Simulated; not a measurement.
## Defect calculation, host HfSiO₄

Level of theory: DFT PBE, scalar-relativistic, plane waves, PAW. Settings: 420 eV cutoff, 2×2×2 k-mesh, shifted by half a step, Gaussian smearing of 0.01 eV, collinear spin in charge +1, -1 alone.

Host crystal, relaxed:

```yaml
crystal:
  lattice:
    - [-3.32275, 3.32275, 3.00722]
    - [3.32275, -3.32275, 3.00722]
    - [3.32275, 3.32275, -3.00722]
  atoms:
    - { symbol: Hf, position: [0.75000, 0.25000, 0.50000] }
    - { symbol: Hf, position: [0.00000, 0.00000, 0.00000] }
    - { symbol: Si, position: [0.25000, 0.75000, 0.50000] }
    - { symbol: Si, position: [0.50000, 0.50000, 0.00000] }
    - { symbol: O, position: [0.13474, 0.31893, 0.81581] }
    - { symbol: O, position: [0.06893, 0.75313, 0.68419] }
    - { symbol: O, position: [0.50313, 0.31893, 0.18419] }
    - { symbol: O, position: [0.06893, 0.38474, 0.31581] }
    - { symbol: O, position: [0.61526, 0.93107, 0.68419] }
    - { symbol: O, position: [0.68107, 0.86526, 0.18419] }
    - { symbol: O, position: [0.24687, 0.93107, 0.31581] }
    - { symbol: O, position: [0.68107, 0.49687, 0.81581] }
```

Supercell of 48 atoms, rows in host cell vectors: -2 -1 -1; 1 2 1; 1 0 -1. Atoms relax at the host's cell, keeping the symmetry that the supercell leaves at the site. The cell is small, so energies carry finite-size errors of tenths of an eV. The host's Kohn–Sham gap is 5.31 eV. Atoms are taken from and returned to the elements' standard states. Charged cells are corrected for image charges with the computed static dielectric tensor (mean 12.6) and aligned with the host's potential at far atoms (alignment terms reach 0.38 eV; the program doubts the alignment in some charges, where it is up to 0.38 eV). No band-filling term is added, and the Fermi level counts from the host's valence band top.

Spin-orbit coupling is left out, which matters for the bands and energies of heavy elements.

The defect is a foreign atom on a Si site at (0.250, 0.750, 0.500) of the host cell.

```tsv
charge	E_f at the valence band top (eV)	over the neutral state (eV)	moment (μB)	largest move (Å)	atoms near the site
+1	6.16	0.20	0.50	0.30	4 O at 1.91 Å
0	5.96	0.00	0.00	0.30	4 O at 1.90 Å
-1	10.39	4.43	1.00	0.39	4 O at 1.99 Å
```

Among the charges computed the stable one is 0 at the valence band top, changing to -1 at 4.43 eV. In charge +1 the extra carrier would gain by moving to a band edge of the host, so it isn't bound in the gap. In charge +1 the cell has partly filled bands: a level of the defect may be part filled, the carrier may sit in the host's bands, or levels may cross between the k points, so transitions that involve it are doubtful. Without the alignment that the program doubts, the level (+1/0) would lie at 0.01 eV, inside the gap, so these runs don't decide whether the defect changes charge there. Fractional moments come from partly filled bands of the small cell.

(1) Which element is it? Judge by the nearest distance in charge 0 and covalent radii.
A. Ba
B. Sn
C. H
D. Sr
E. W

Results:

(1) B. The nearest neighbour is O at 1.90 Å, and the summed covalent radii with O are 2.81 Å for Ba, 0.97 Å for H, 2.05 Å for Sn, 2.61 Å for Sr, 2.28 Å for W, so Sn fits best. Bonds can miss such sums by a tenth of an ångström or more.

Time and hardware: 8 of the runs behind this (inputs of 2 to 48 atoms) needed 1.4 s to 2.3 min of wall time each (median 28 s), on 1 to 4 threads of Intel Xeon 6975P-C (Granite Rapids) or Intel Xeon Platinum 8259CL (Skylake/Cascade Lake), where recorded. Among them: PBE single point, 13 s on 4 threads; PBE relaxation (3 runs), 81 s to 2.3 min each on 4 threads. Launch command of the longest: `dft run input.yaml --threads 4 --pin off --max-ram 10240MiB --backend cpu --events-out ev --progress --plain --runs-dir out`. Each time covers all that its run computed. Some machines were shared, so the times are rough. The program was a development build.
